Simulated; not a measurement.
# NH3 (singlet): inputs that go wrong at distance N1–H4 = 0.897 Å

3 inputs are run for NH3 (singlet) as typed; the log has to tell whether the result can be used and what must change.

Program: an electronic-structure code, Gaussian basis. Level of theory: the settings change from run to run. These are calculated values, not measurements.

15 further runs of the same task are left out: 2 for a known fault of the program, 10 that didn't finish, 3 set aside as unsound or not needed.

## Step 1: The geometry

The geometry derives from a PBE0/def2-TZVP stationary point (not a proven minimum). One bond is set to the value named and the two fragments are kept rigid.

4 atoms, charge 0, spin multiplicity 1.

Atoms are counted from 1 here; the program's logs count them from 0.

Bond lengths: N1–H2 1.012 Å, N1–H3 1.012 Å, N1–H4 0.897 Å. Angles: H2–N1–H3 107.1°, H2–N1–H4 107.1°, H3–N1–H4 107.1°.

## Step 2: Input 1

Contents of in.yaml:

```yaml
crystal:
  periodic: [false, false, false]
  atoms:
    - {symbol: N, position_ang: [-0.002766, -0.005606, -0.064154]}
    - {symbol: H, position_ang: [0.935421, 0.007420, 0.316258]}
    - {symbol: H, position_ang: [-0.485714, 0.802674, 0.308029]}
    - {symbol: H, position_ang: [-0.411272, -0.732187, 0.267224]}
basis:
  gaussian: {orbitals: 6-31G}
correlation: {active_space: {ras: {orbitals: [4, 0, 10], electrons: 28, max_holes: 2, max_particles: 2}, fixed_orbitals: true}}
```

On the command line:

```sh
$ dft run in.yaml --threads 1 --pin off --events-out ev --progress --plain --max-ram 2393MiB
```

Output:

```text
Functional definition: HF
  name "HF"
  cite "Fock, Z. Phys. 61, 126 (1930) doi:10.1007/BF01340294"
  parent pbe
  exchange = exact_x
  correlation = 0
228 factors; integrals over basis functions are off by at most 3.2e-4 eV
mean field evaluation 1: about -1526.3528 eV, gradient 2.7e1 eV
mean field evaluation 2: about -1526.3504 eV, gradient 2.7e1 eV
mean field evaluation 4: about -1527.8711 eV, gradient 1.3e0 eV
mean field evaluation 8: about -1527.8764 eV, gradient 5.2e-4 eV
mean field -1527.87642401 eV, -56.1484229505 hartree, gradient 1.9e-6 eV, S^2 0.000000; 0 other end points of the search recorded, 0 dependent functions left out
reference -1527.87642401 eV, -56.1484229505 hartree; 5, 5 occupied and 10, 10 virtual orbitals, 228 factors
Error: 28 electrons in 14 orbitals form no window around the highest filled level of the reference
```

Run time: 0.06 s. Hardware: 1 thread of Arm Neoverse V2, shared host.

Diagnosis: The run stopped with an error. The electron count of the restricted space is wrong. To mend it, count the correlated electrons again.

## Step 3: Input 2

Contents of in.yaml:

```yaml
crystal:
  periodic: [false, false, false]
  atoms:
    - {symbol: N, position_ang: [-0.002766, -0.005606, -0.064154]}
    - {symbol: H, position_ang: [0.935421, 0.007420, 0.316258]}
    - {symbol: H, position_ang: [-0.485714, 0.802674, 0.308029]}
    - {symbol: H, position_ang: [-0.411272, -0.732187, 0.267224]}
basis:
  gaussian: {orbitals: 6-31G}
correlation: {method: fic_mrcisd_q, electrons: outside_noble_gas, active_space: {window: {electrons: 3, orbitals: 2}}}
```

Launched as before.

Output:

```text
Functional definition: HF
  name "HF"
  cite "Fock, Z. Phys. 61, 126 (1930) doi:10.1007/BF01340294"
  parent pbe
  exchange = exact_x
  correlation = 0
228 factors; integrals over basis functions are off by at most 3.2e-4 eV
mean field evaluation 1: about -1526.3528 eV, gradient 2.7e1 eV
mean field evaluation 2: about -1526.3504 eV, gradient 2.7e1 eV
mean field evaluation 4: about -1527.8711 eV, gradient 1.3e0 eV
mean field evaluation 8: about -1527.8764 eV, gradient 5.2e-4 eV
mean field -1527.87642401 eV, -56.1484229505 hartree, gradient 1.9e-6 eV, S^2 0.000000; 0 other end points of the search recorded, 0 dependent functions left out
reference -1527.87642401 eV, -56.1484229505 hartree; 5, 5 occupied and 10, 10 virtual orbitals, 228 factors
Error: 3 electrons in 2 orbitals form no window around the highest filled level of the reference
```

It took 0.06 s on 1 thread of Arm Neoverse V2, shared host.

What is wrong: The run stopped with an error. The active window can't be built from these electrons and orbitals. To mend it, choose counts that fit the spin, the electrons and the basis.

## Step 4: Input 3

Contents of in.yaml:

```yaml
crystal:
  periodic: [false, false, false]
  atoms:
    - {symbol: N, position_ang: [-0.005227, -0.010594, -0.121232]}
    - {symbol: H, position_ang: [1.767665, 0.014022, 0.597633]}
    - {symbol: H, position_ang: [-0.917854, 1.516813, 0.582082]}
    - {symbol: H, position_ang: [-0.777181, -1.383614, 0.504973]}
basis:
  gaussian: {orbitals: 6-31G, fitting: {mean_field: def2-universal-jkfit}}
magnetization: {spin_polarized: false}
hamiltonian: {xc: {name: r2SCAN}}
correlation: {method: bccd_t, electrons: valence}
scf: {lower_state_search: full}
```

Same command.

Output:

```text
Functional definition: r2SCAN
  name "r2SCAN"
  cite "Furness, Kaplan, Ning, Perdew & Sun, J. Phys. Chem. Lett. 11, 8208 (2020) doi:10.1021/acs.jpclett.0c02405"
  cite "Furness, Kaplan, Ning, Perdew & Sun, J. Phys. Chem. Lett. 11, 9248 (2020) doi:10.1021/acs.jpclett.0c03077"
  parent r2scan
  parameter k0 = 0.174
  parameter k1 = 0.065
  parameter a1 = 4.9479
  exchange = r2scan_x(k0 = k0, k1 = k1, a1 = a1)
  correlation = r2scan_c
131 factors; integrals over basis functions are off by at most 1.6e-1 eV
mean field evaluation 1: about -1519.9743 eV, gradient 5.2e1 eV
mean field evaluation 2: about -1519.9754 eV, gradient 5.2e1 eV
mean field evaluation 4: about -1505.7994 eV, gradient 8.6e1 eV
mean field evaluation 8: about -1527.2309 eV, gradient 4.8e-2 eV
mean field evaluation 16: about -1502.1725 eV, gradient 2.8e1 eV
mean field evaluation 32: about -1527.0244 eV, gradient 7.8e0 eV
mean field -1527.23234840 eV, -56.1247536085 hartree, gradient 2.1e-6 eV, S^2 0.000000; 2 other end points of the search recorded, 0 dependent functions left out; unrestricted orbitals would lower it
unrestricted determinant -1520.71052478 eV, -55.8850810112 hartree, S^2 2.3801
1 core orbitals not correlated: weight in the atoms' cores, before any rotation towards them, 1.000 or more for the frozen orbitals, at most 0.000 for the correlated occupied ones
reference -1515.08039113 eV, -55.6781774157 hartree; 4, 4 occupied and 10, 10 virtual orbitals, 131 factors
second order -7.12484381 eV of doubles, -0.35442219 eV of singles
cycle   1  -6.30629409 eV  change     1.1e0 eV  update   2.0e-1
cycle   2  -7.06223939 eV  change   -7.6e-1 eV  update   1.4e-1
cycle   3  -7.60897697 eV  change   -5.5e-1 eV  update   7.3e-2
cycle   4  -7.93429292 eV  change   -3.3e-1 eV  update   4.7e-2
cycle   5  -8.14955013 eV  change   -2.2e-1 eV  update   2.4e-2
cycle   6  -8.18442850 eV  change   -3.5e-2 eV  update   1.2e-2
cycle   7  -8.24403350 eV  change   -6.0e-2 eV  update   5.2e-3
cycle   8  -8.26029810 eV  change   -1.6e-2 eV  update   1.6e-3
cycle   9  -8.25774965 eV  change    2.5e-3 eV  update   6.1e-4
cycle  10  -8.25973426 eV  change   -2.0e-3 eV  update   3.0e-4
cycle  11  -8.26031655 eV  change   -5.8e-4 eV  update   1.4e-4
cycle  12  -8.26056215 eV  change   -2.5e-4 eV  update   3.9e-5
cycle  13  -8.26055321 eV  change    8.9e-6 eV  update   2.2e-5
cycle  14  -8.26055394 eV  change   -7.3e-7 eV  update   8.4e-6
cycle  15  -8.26054726 eV  change    6.7e-6 eV  update   3.6e-6
perturbative correction -0.52527807 eV, -0.0193036130 hartree
WARN: the results are in doubt because among natural orbitals full CI differs from the method by +0.095 eV
Total energy: -1523.86621647 eV, -56.0010505415 hartree
In doubt: among natural orbitals full CI differs from the method by +0.095 eV
```

Run time: 0.9 s. Hardware: 1 thread of Arm Neoverse V2, shared host.

**Diagnosis.** The run converged, which proves nothing about the input. The coordinates are scaled by the bohr-ångström factor. The shortest distance is 1.70 Å, against 0.90 Å in the geometry of step 1. Its energy belongs to another geometry. Fix: restore the coordinates in ångström.

## Step 5: How the runs ended

| input | level | ended | cause | time |
| --- | --- | --- | --- | --- |
| 1 | CISD/6-31G | stopped by an error | the electron count of the restricted space is wrong | 0.06 s |
| 2 | MRCISD+Q(3,2)/6-31G | stopped by an error | the active window can't be built from these electrons and orbitals | 0.06 s |
| 3 | BCCD(T)/6-31G | converged | the coordinates are scaled by the bohr-ångström factor | 0.9 s |

2 stopped by an error, 1 converged. The input that converges on a wrong geometry or spin is the dangerous one: no error points at it, so geometry and ⟨S²⟩ have to be checked.
